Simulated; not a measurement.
# P²⁺ in [Ne] 3s2 3p1: an all-electron calculation

Wanted: eigenvalues, radial structure and energy terms of the phosphorus ion P2+.

Program: a radial shooting solver on a logarithmic mesh, Libxc functionals. Level of theory: scalar-relativistic Kohn-Sham, PBE, spin-polarised, spherical densities, finite nucleus; open shells are filled with parallel spins first. These are calculated values, not measurements, unless marked.

## (1) The atom as given

```
element            : phosphorus (Z = 15)
charge             : +2
electrons          : 13
configuration      : [Ne] 3s2 3p1
nuclear rms radius : 3.1889 fm
```

Outer shells as boxes (Hund's rule):

P²⁺
```
[Ne] core
3s [↑↓]
3p [↑ ][  ][  ]
```

## (2) The calculation

Settings of this run:

```text
Z 15
configuration [Ne] 3s2 3p1
relativity scalar-relativistic
functional pbe,pbe
spin polarised
nucleus finite rms 3.1889 fm
c 137.035999084
```

On the command line:

```console
$ python run_ks.py task.json out
```

The same process makes all the runs of this session.

Q: Predict the outcome of this run.

The runs gave:

| quantity | value |
| --- | --- |
| total energy | -340.85329 hartree |
| exchange-correlation share of it | 6.57 % |
| −T/E | 1.0033 |
| highest occupied level | 3p up, -24.868 eV |
| most extended occupied level | 3p up, <r> = 1.96 bohr |
| radius at density 0.001 e/bohr³ | 3.45 bohr |
| maxima of the radial density | 3 |
| ionisation energy, NIST | 30.203 (exp.) eV |

**Reading.** The radial density shows 3 maxima for 3 occupied principal shells. Relativity lifts −T/E to 1.003. Minus the highest eigenvalue, 24.868 eV, is 82 % of the tabulated ionisation energy (30.203 eV); the potential of a semilocal functional falls off too fast, so its top eigenvalue is too shallow. Open shells are spherical and high-spin; term and fine-structure splittings are not resolved.

**Sources of the measured values.**

From NIST: ionisation energy of P²⁺ 30.2026 eV.

Timing: the run behind this needed 0.12 s of wall time on one thread (processor not recorded).
